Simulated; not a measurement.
# LiSi (doublet): correlated methods under varied settings, part 2 of 2

Gaussian basis; the settings change from run to run. The steps go on from the part before.

## Step 8: CASSCF(1,2)/def2-SVP

Input file in.yaml:

```yaml
crystal:
  periodic: [false, false, false]
  atoms:
    - {symbol: Si, position_ang: [0.000000, 0.000000, 0.000000]}
    - {symbol: Li, position_ang: [0.000000, 0.000000, 2.441500]}
basis:
  gaussian: {orbitals: def2-SVP}
magnetization: {spin_polarized: false, initial_magnetization: 1}
correlation: {active_space: {window: {electrons: 1, orbitals: 2}}}
```

Run with:

```bash
$ dft run in.yaml --threads 1 --pin off --events-out ev --progress --plain --max-ram 2393MiB
```

The program printed:

```text
Functional definition: HF
  name "HF"
  cite "Fock, Z. Phys. 61, 126 (1930) doi:10.1007/BF01340294"
  parent pbe
  exchange = exact_x
  correlation = 0
295 factors; integrals over basis functions are off by at most 5.1e-4 eV
mean field evaluation 1: about -8059.3482 eV, gradient 3.8e0 eV
mean field evaluation 2: about -8059.3549 eV, gradient 3.8e0 eV
mean field evaluation 4: about -8059.4999 eV, gradient 3.4e-1 eV
mean field evaluation 8: about -8059.5036 eV, gradient 2.3e-3 eV
mean field evaluation 16: about -8058.6120 eV, gradient 2.8e0 eV
mean field evaluation 32: about -8058.7370 eV, gradient 9.3e-7 eV
mean field evaluation 64: about -8059.5016 eV, gradient 7.0e-1 eV
mean field -8059.50361147 eV, -296.1812947936 hartree, gradient 2.2e-6 eV, S^2 0.750000; 9 other end points of the search recorded, 0 dependent functions left out
reference -8059.50361147 eV, -296.1812947936 hartree; 9, 8 occupied and 18, 19 virtual orbitals, 295 factors
state -8059.50361147 eV, -296.1812947936 hartree
Total energy: -8059.50361147 eV, -296.1812947936 hartree
```

Run time: 0.48 s. Hardware: 1 thread of AMD EPYC 7B13, shared host.

From the report: 2 determinants; active occupations 1.00, 0.00. With so small a space the active step adds no correlation: the energy is the mean field's.

## Step 9: MP2 on UHF/cc-pVDZ

Input file in.yaml:

```yaml
crystal:
  periodic: [false, false, false]
  atoms:
    - {symbol: Si, position_ang: [0.000000, 0.000000, 0.000000]}
    - {symbol: Li, position_ang: [0.000000, 0.000000, 2.441500]}
basis:
  gaussian: {orbitals: cc-pVDZ}
magnetization: {spin_polarized: true, initial_magnetization: 1}
correlation: {method: mp2, electrons: outside_noble_gas}
```

Same command.

The program printed:

```text
Functional definition: HF
  name "HF"
  cite "Fock, Z. Phys. 61, 126 (1930) doi:10.1007/BF01340294"
  parent pbe
  exchange = exact_x
  correlation = 0
315 factors; integrals over basis functions are off by at most 6.0e-4 eV
mean field evaluation 1: about -8062.1967 eV, gradient 3.6e0 eV
mean field evaluation 2: about -8062.2055 eV, gradient 3.6e0 eV
mean field evaluation 4: about -8062.4427 eV, gradient 2.4e-1 eV
mean field evaluation 8: about -8062.4458 eV, gradient 2.7e-4 eV
mean field evaluation 16: about -8063.0494 eV, gradient 1.2e-1 eV
mean field evaluation 32: about -8062.4457 eV, gradient 3.2e-2 eV
mean field evaluation 64: about -8062.8267 eV, gradient 6.6e-4 eV
mean field evaluation 96: about -8062.8267 eV, gradient 2.3e-3 eV
mean field evaluation 128: about -8062.8267 eV, gradient 2.1e-6 eV
mean field evaluation 160: about -8063.0478 eV, gradient 1.3e-1 eV
mean field evaluation 192: about -8062.4409 eV, gradient 3.1e-1 eV
mean field evaluation 224: about -8062.4458 eV, gradient 3.4e-6 eV
mean field -8063.04946123 eV, -296.3116023689 hartree, gradient 2.2e-6 eV, S^2 1.706430; 16 other end points of the search recorded, 0 dependent functions left out
6 core orbitals not correlated: weight in the atoms' cores, before any rotation towards them, 1.000 or more for the frozen orbitals, at most 0.000 for the correlated occupied ones
reference -8063.04946123 eV, -296.3116023689 hartree; 3, 2 occupied and 23, 24 virtual orbitals, 315 factors
second order -1.41881158 eV of doubles, -0.00000000 eV of singles
Total energy: -8064.46827281 eV, -296.3637427329 hartree
```

It took 0.85 s on 1 thread of AMD EPYC 7B13, shared host.

From the report: ⟨S²⟩ of the determinant 1.706 (pure doublet: 0.75). The determinant of MP2 (⟨S²⟩ 1.71) is far from a pure spin state, so its energy mixes those of several spin states; that is harmless only where they are near-degenerate.

## Step 10: CCSD/aug-cc-pVDZ

Input file in.yaml:

```yaml
crystal:
  periodic: [false, false, false]
  atoms:
    - {symbol: Si, position_ang: [0.000000, 0.000000, 0.000000]}
    - {symbol: Li, position_ang: [0.000000, 0.000000, 2.441500]}
basis:
  gaussian: {orbitals: aug-cc-pVDZ, fitting: {mean_field: def2-universal-jkfit}}
magnetization: {spin_polarized: false, initial_magnetization: 1}
hamiltonian: {xc: {name: PBE}}
correlation: {method: ccsd, electrons: valence, diis_vectors: 4}
accuracy: high
```

Same command.

The program printed:

```text
Functional definition: PBE
  name "PBE"
  cite "Perdew, Burke & Ernzerhof, Phys. Rev. Lett. 77, 3865 (1996) doi:10.1103/PhysRevLett.77.3865"
  parent pbe
  parameter kappa = 0.804
  parameter beta = 0.06672455060314922
  exchange = pbe_x(kappa = kappa, mu = beta*pi^2/3)
  correlation = pbe_c(beta = beta)
179 factors; integrals over basis functions are off by at most 5.3e-1 eV
mean field evaluation 1: about -8073.1868 eV, gradient 1.2e1 eV
mean field evaluation 2: about -8073.1869 eV, gradient 1.2e1 eV
mean field evaluation 4: about -8074.1772 eV, gradient 3.5e0 eV
mean field evaluation 8: about -8074.3030 eV, gradient 1.2e0 eV
mean field evaluation 16: about -8074.3118 eV, gradient 6.6e-9 eV
mean field evaluation 32: about -8073.6055 eV, gradient 5.5e-3 eV
mean field evaluation 64: about -8074.3078 eV, gradient 6.3e-1 eV
mean field evaluation 96: about -8074.2262 eV, gradient 2.9e0 eV
mean field evaluation 128: about -8070.7054 eV, gradient 4.9e0 eV
mean field -8074.31177695 eV, -296.7254848379 hartree, gradient 1.5e-8 eV, S^2 0.750000; 12 other end points of the search recorded, 0 dependent functions left out
unrestricted determinant -8063.10106525 eV, -296.3134987817 hartree, S^2 1.7077
5 core orbitals not correlated: weight in the atoms' cores, before any rotation towards them, 1.000 or more for the frozen orbitals, at most 0.000 for the correlated occupied ones
reference -8062.22164363 eV, -296.2811806332 hartree; 4, 3 occupied and 41, 42 virtual orbitals, 179 factors
second order -2.06263033 eV of doubles, -0.14626080 eV of singles
cycle   1  -2.60086767 eV  change   -3.9e-1 eV  update   6.7e-2
cycle   2  -2.74048789 eV  change   -1.4e-1 eV  update   3.2e-2
cycle   3  -2.78448139 eV  change   -4.4e-2 eV  update   1.8e-2
cycle   4  -2.79938679 eV  change   -1.5e-2 eV  update   1.1e-2
cycle   5  -2.80371643 eV  change   -4.3e-3 eV  update   6.0e-3
cycle   6  -2.80338280 eV  change    3.3e-4 eV  update   3.1e-3
cycle   7  -2.80421179 eV  change   -8.3e-4 eV  update   1.4e-3
cycle   8  -2.80465691 eV  change   -4.5e-4 eV  update   6.4e-4
cycle   9  -2.80491422 eV  change   -2.6e-4 eV  update   3.4e-4
cycle  10  -2.80496626 eV  change   -5.2e-5 eV  update   2.1e-4
cycle  11  -2.80500346 eV  change   -3.7e-5 eV  update   1.2e-4
cycle  12  -2.80502665 eV  change   -2.3e-5 eV  update   6.1e-5
cycle  13  -2.80504113 eV  change   -1.4e-5 eV  update   4.0e-5
cycle  14  -2.80506292 eV  change   -2.2e-5 eV  update   2.7e-5
cycle  15  -2.80506991 eV  change   -7.0e-6 eV  update   1.7e-5
cycle  16  -2.80508127 eV  change   -1.1e-5 eV  update   1.1e-5
cycle  17  -2.80508260 eV  change   -1.3e-6 eV  update   6.5e-6
cycle  18  -2.80508421 eV  change   -1.6e-6 eV  update   3.6e-6
cycle  19  -2.80508496 eV  change   -7.5e-7 eV  update   2.1e-6
cycle  20  -2.80508569 eV  change   -7.3e-7 eV  update   1.2e-6
cycle  21  -2.80508600 eV  change   -3.2e-7 eV  update   6.4e-7
cycle  22  -2.80508608 eV  change   -7.6e-8 eV  update   3.7e-7
cycle  23  -2.80508616 eV  change   -8.0e-8 eV  update   2.6e-7
cycle  24  -2.80508621 eV  change   -5.1e-8 eV  update   1.3e-7
cycle  25  -2.80508623 eV  change   -1.8e-8 eV  update   9.8e-8
cycle  26  -2.80508622 eV  change    1.1e-8 eV  update   5.7e-8
cycle  27  -2.80508623 eV  change   -1.3e-8 eV  update   5.7e-8
cycle  28  -2.80508627 eV  change   -3.6e-8 eV  update   6.4e-8
cycle  29  -2.80508629 eV  change   -2.3e-8 eV  update   3.2e-8
cycle  30  -2.80508631 eV  change   -1.4e-8 eV  update   1.6e-8
cycle  31  -2.80508631 eV  change   -7.8e-9 eV  update   8.4e-9
cycle  32  -2.80508632 eV  change   -3.8e-9 eV  update   4.9e-9
cycle  33  -2.80508632 eV  change   -1.4e-9 eV  update   2.7e-9
cycle  34  -2.80508632 eV  change  -2.7e-10 eV  update   1.4e-9
cycle  35  -2.80508632 eV  change   1.6e-10 eV  update  5.2e-10
Total energy: -8065.02672994 eV, -296.3842656540 hartree
```

It took 13 s on 1 thread of AMD EPYC 7B13, shared host.

From the report: correlation -2.8051 eV; T1 0.026; largest double amplitude 0.08. The orbitals are Kohn-Sham ones, so correlation energy and T1 don't compare with those on Hartree-Fock orbitals.

## Step 11: The runs in one table

 † marks a result that the program doubts.

```csv
level,correlated,functions,energy (eV),time
MP2 on ROHF/pcseg-2,valence,49,-8064.6583,2 s
"MRCISD+Q(relaxed)(9,7)/6-31G †",all,22,-8063.1061,6 s
"NEVPT4(SD)(3,5)/STO-3G",outside noble gas,14,-7969.9299,0.6 s
MP2 on ROHF/aug-cc-pVDZ,valence,50,-8064.4410,1.3 s
BCCD(T)/aug-cc-pVDZ (on PBE orbitals) †,valence,50,-8065.3836,14 s
BCCD on ROHF/def2-SVPD,valence,36,-8062.2371,4.7 s
"CASSCF(1,2)/def2-SVP",,27,-8059.5036,0.48 s
MP2 on UHF/cc-pVDZ,outside noble gas,32,-8064.4683,0.85 s
CCSD/aug-cc-pVDZ (on PBE orbitals),valence,50,-8065.0267,13 s
```

## Step 12: What came out

The summary covers parts 1 to 2.

| quantity | value |
| --- | --- |
| runs | 9 |
| quickest | CASSCF(1,2)/def2-SVP, 0.48 s |
| slowest | BCCD(T)/aug-cc-pVDZ (on PBE orbitals) †, 14 s |

What this shows: Total energies in different bases, with other cores or another treatment of relativity can't be set against each other. BCCD(T)/aug-cc-pVDZ (on PBE orbitals) † took 29 times as long as CASSCF(1,2)/def2-SVP; the jobs differ in more than the method.
